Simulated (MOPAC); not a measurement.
MOPAC input (PM3):

```
PM3 FORCE THERMO(298,298) PRECISE LET CHARGE=1 GEO-OK AUX(PRECISION=9) THREADS=1
C3H7O

O    -0.13942066 1   -0.12691447 1    1.34762374 1
C    -0.00782422 1   -0.00434338 1    0.07057374 1
C     0.07791599 1    1.30376868 1   -0.60328813 1
C     0.05386072 1   -1.26913915 1   -0.68493041 1
H    -0.15858399 1    2.17144718 1    0.03433107 1
H     0.21831521 1   -2.16729740 1   -0.06615673 1
H    -0.59191777 1    1.34152937 1   -1.48087123 1
H     1.09887198 1    1.45884122 1   -1.00111757 1
H     0.84731463 1   -1.23160702 1   -1.45064539 1
H    -0.89606828 1   -1.42421997 1   -1.23062908 1
H    -0.18956990 1    0.70066384 1    1.82841785 1
```

Output:

```
 *******************************************************************************
 **                                                                           **
 **                              MOPAC v23.2.5                                **
 **                                                                           **
 *******************************************************************************
 ** MOPAC's Digital Object Identifier: https://doi.org/10.5281/zenodo.6511958 **
 **                                                                           **
 ** Please cite the open-source release paper for use of this MOPAC version:  **
 ** J. E. Moussa and J. J. P. Stewart (2026)                                  **
 ** MOPAC: An open-source semiempirical molecular orbital program             **
 ** J. Open Source Softw., 11(119), 8025, https://doi.org/10.21105/joss.08025 **
 *******************************************************************************

                              PM3 CALCULATION RESULTS

 *******************************************************************************
 *  PM3        - The PM3 Hamiltonian to be used
 *  GEO-OK     - OVERRIDE INTERATOMIC DISTANCE AND OTHER SAFETY CHECKS
 *
 *
 *
 *                 CHARGE ON SYSTEM = +1
 *
 *
 *
 *  LET        - OVERRIDE SOME SAFETY CHECKS
 *  PRECISE    - TIGHTER CRITERIA TO BE USED
 *  FORCE      - FORCE CALCULATION SPECIFIED
 *  AUX        - OUTPUT AUXILIARY INFORMATION
 *  THERMO     - THERMODYNAMIC QUANTITIES TO BE CALCULATED
 *******************************************************************************
PM3 FORCE THERMO(298,298) PRECISE LET CHARGE=1 GEO-OK AUX(PRECISION=9) THREADS=1
 C3H7O

   ATOM   CHEMICAL          X               Y               Z
  NUMBER   SYMBOL      (ANGSTROMS)     (ANGSTROMS)     (ANGSTROMS)

     1       O         -0.13942066  *  -0.12691447  *   1.34762374  *
     2       C         -0.00782422  *  -0.00434338  *   0.07057374  *
     3       C          0.07791599  *   1.30376868  *  -0.60328813  *
     4       C          0.05386072  *  -1.26913915  *  -0.68493041  *
     5       H         -0.15858399  *   2.17144718  *   0.03433107  *
     6       H          0.21831521  *  -2.16729740  *  -0.06615673  *
     7       H         -0.59191777  *   1.34152937  *  -1.48087123  *
     8       H          1.09887198  *   1.45884122  *  -1.00111757  *
     9       H          0.84731463  *  -1.23160702  *  -1.45064539  *
    10       H         -0.89606828  *  -1.42421997  *  -1.23062908  *
    11       H         -0.18956990  *   0.70066384  *   1.82841785  *

          CARTESIAN COORDINATES

    NO.       ATOM           X           Y           Z

     1         O         -0.1394     -0.1269      1.3476
     2         C         -0.0078     -0.0043      0.0706
     3         C          0.0779      1.3038     -0.6033
     4         C          0.0539     -1.2691     -0.6849
     5         H         -0.1586      2.1714      0.0343
     6         H          0.2183     -2.1673     -0.0662
     7         H         -0.5919      1.3415     -1.4809
[...]
 VIBRATION         23   23A           ATOM PAIR      ENERGY CONTRIBUTION    RADIAL
 FREQUENCY          3043.69         C  3 -- H  5         +43.0% ( 67.6%)     98.3%
 TRANSITION DIPOLE   0.3327         C  3 -- H  7         +25.8% ( 52.4%)     93.3%
 TRAVEL (Ang.)       0.2705         C  4 -- H  6         +11.5% ( 35.0%)     97.5%
 REDUCED MASS        0.3027         C  4 -- H  9         +11.1% ( 34.4%)     96.3%
 EFFECTIVE MASS      1.5147
 FORCE CONSTANT      1.6522

 VIBRATION         24   24A           ATOM PAIR      ENERGY CONTRIBUTION    RADIAL
 FREQUENCY          3046.91         C  4 -- H  6         +41.4% ( 66.3%)     97.9%
 TRANSITION DIPOLE   0.7679         C  4 -- H  9         +31.6% ( 57.9%)     95.3%
 TRAVEL (Ang.)       0.2637         C  3 -- H  5         +13.9% ( 38.5%)     98.4%
 REDUCED MASS        0.3183         C  3 -- H  7          +6.9% ( 27.1%)     91.7%
 EFFECTIVE MASS      1.5291
 FORCE CONSTANT      1.7409

 VIBRATION         25   25A           ATOM PAIR      ENERGY CONTRIBUTION    RADIAL
 FREQUENCY          3122.57         C  4 -- H  6         +27.4% ( 50.5%)     98.1%
 TRANSITION DIPOLE   0.7724         C  4 -- H  9         +22.4% ( 45.6%)     97.4%
 TRAVEL (Ang.)       0.3397         C  4 -- H 10         +15.8% ( 38.3%)     95.7%
 REDUCED MASS        0.1871         C  3 -- H  5         +14.8% ( 37.1%)     98.4%
 EFFECTIVE MASS      1.1322         C  3 -- H  7         +11.1% ( 32.2%)     97.2%
 FORCE CONSTANT      1.0751

 VIBRATION         26   26A           ATOM PAIR      ENERGY CONTRIBUTION    RADIAL
 FREQUENCY          3129.45         C  3 -- H  5         +26.2% ( 49.2%)     97.9%
 TRANSITION DIPOLE   0.4975         C  3 -- H  7         +22.3% ( 45.4%)     97.3%
 TRAVEL (Ang.)       0.3423         C  3 -- H  8         +17.1% ( 39.8%)     96.0%
 REDUCED MASS        0.1839         C  4 -- H  6         +13.3% ( 35.1%)     97.7%
 EFFECTIVE MASS      1.1411         C  4 -- H  9         +11.9% ( 33.1%)     97.3%
 FORCE CONSTANT      1.0610

 VIBRATION         27   27A           ATOM PAIR      ENERGY CONTRIBUTION    RADIAL
 FREQUENCY          3752.29         O  1 -- H 11         +99.5% (100.0%)    100.0%
 TRANSITION DIPOLE   0.9673         O  1 -- C  2          +0.4% (  6.7%)     15.0%
 TRAVEL (Ang.)       0.1377
 REDUCED MASS        0.9479
 EFFECTIVE MASS      1.3901
 FORCE CONSTANT      7.8631

      SYMMETRY NUMBER FOR POINT-GROUP C1  =  1

          SYSTEM IS A GROUND STATE

 C3H7O

          MOLECULE IS NOT LINEAR

          THERE ARE 27 GENUINE VIBRATIONS IN THIS SYSTEM
          THIS THERMODYNAMICS CALCULATION IS LIMITED TO
          MOLECULES WHICH HAVE NO INTERNAL ROTATIONS

                    CALCULATED THERMODYNAMIC PROPERTIES
                                          *
   TEMP. (K)   PARTITION FUNCTION   H.O.F.    ENTHALPY  HEAT CAPACITY ENTROPY
                                   KCAL/MOL   CAL/MOLE    CAL/K/MOL  CAL/K/MOL

 298.00  VIB.     0.2201D+02                  1753.6206    12.0600    12.0278
         ROT.     0.4471D+05                   888.2803     2.9808    24.2598
         INT.     0.9840D+06                  2641.9009    15.0408    36.2876
         TRA.     0.4391D+27                  1480.4672     4.9680    38.1474
         TOT.                      129.155    4122.3680    20.0088    74.4350

   *: NOTE: HEATS OF FORMATION ARE RELATIVE TO THE
            ELEMENTS IN THEIR STANDARD STATE AT 298K
              (=  Standard Enthalpy of Formation).

            Hvib:  Zero-point energy is not included.
                   frequencies of less than zero cm-1 are not included.
            Hrot = (3/2)RT
            Htra = (3/2)RT + pV = (5/2)RT

            Heat capacity is Cp, not Cv

          For more information, see: HTTP://OpenMOPAC.net/Manual/thermochemistry.html

           FORCE CONSTANT IN CARTESIAN COORDINATES (Millidynes/A)

    ATOM   CHEMICAL       X               Y               Z
   NUMBER   SYMBOL  FORCE CONSTANT  FORCE CONSTANT  FORCE CONSTANT

      1       O       11.817364        8.477022        0.675056
      2       C       13.165866       10.104844        3.263893
      3       C        8.115109        8.660963        7.524309
      4       C        8.248000        8.384142        7.576033
      5       H        2.039147        3.817759        0.742288
      6       H        2.531827        3.242634        0.849523
      7       H        2.941491        0.654759        2.824832
      8       H        1.489023        0.631660        4.186110
      9       H        3.220407        0.635094        2.575948
     10       H        1.219633        0.702806        4.354185
     11       H        2.286655        6.467222        0.263293

 **********************
 *                    *
 * JOB ENDED NORMALLY *
 *                    *
 **********************

 == MOPAC DONE ==
```

The dipole moment of an ion depends on the origin.
